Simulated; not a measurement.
ZrCl₂ in space group R3m (No. 160; Zr on 3a, Cl on 3a, Cl on 3a), plane-wave PAW PBE, all energies at zero smearing, with the estimated change up to a 700 eV cutoff added, with one set of potentials and settings (totals compare only within such a set). Cell of 3 atoms (1 Zr, 2 Cl): -6347.875 eV.

| element | reference phase | E (eV/atom) |
|---|---|---|
| Zr | P6_3/mmc, 2 atoms in the cell | -4183.8362 |
| Cl | Cmce, 4 atoms in the cell | -1079.4982 |

Formation energy per atom, worked out: (-6347.875 − 1×(-4183.8362) − 2×(-1079.4982))/3 = -1.681 eV/atom (-162 kJ per mol of atoms), at 0 K, without zero-point energy or fitted corrections.

Measured, for comparison: ΔH_f (eV/atom) -1.49 [room temperature; 298 K; sources disagree; as given in Amanda Wang, Ryan Kingsbury, Matthew McDermott et al., Scientific Reports (2021), doi:10.1038/s41598-021-94550-5] against -1.68. The calculation is for a static lattice.

The workflow started from a Materials Project entry (that database holds measured and hypothetical structures alike); the Crystallography Open Database files this formula in space group No. 160, but the cells were not matched. Its standing as an ambient phase is unchecked. The cell was relaxed with PBE under the symmetry of its start; its stability against distortions is not shown here. No spin polarisation was allowed. The volume lies over 15 % above that of the usual cell of this phase: another minimum, or an error of the functional. A crystal of weakly bound layers computed without a dispersion correction: the cell and the soft elastic constants depend strongly on that. The references are the lowest solids computed at this level, not always the standard phases (solids in place of the gases).

Potentials: the later of the program's two PAW sets.
